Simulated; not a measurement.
Q: Mg₂Si (fluorite or antifluorite type, Fm-3m) is relaxed with the unnamed program at the LDA level (PAW). What lattice parameters of the conventional cell result?

A: a = 6.260 Å.

Q: Is it a metal or does it have a gap at this level?

A: A gap of 0.11 eV, indirect.

Measured, for comparison: gap (eV) 0.77 [indirect, Γ–X; temperature not stated; as given in Byungki Ryu, Sungjin Park, Eun-Ae Choi et al., Journal of the Korean Physical Society (2019), arXiv:1905.06140] against 0.11. The calculation is for a static lattice.

Symmetry was held in the LDA relaxation; phonons on a q-mesh show no instability.

Potentials: the later of the program's two PAW sets.
